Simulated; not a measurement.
Q: Rh (fcc (Cu type), Fm-3m) is relaxed with plane-wave PAW r²SCAN+D4. What lattice parameters of the conventional cell result?

A: a = 3.788 Å.

Measured, for comparison: a (Å) 3.794 [static lattice; 0 K; as given in Daniel Mejia-Rodriguez, S. B. Trickey, Physical review. B. (2018), arXiv:1807.09216] against 3.788. The calculation is for a static lattice.

The cell was relaxed with r²SCAN+D4 under the symmetry of its start. No spin polarisation was allowed. The pairwise dispersion correction was not fitted to metals.

Potentials: the later of the program's two PAW sets.
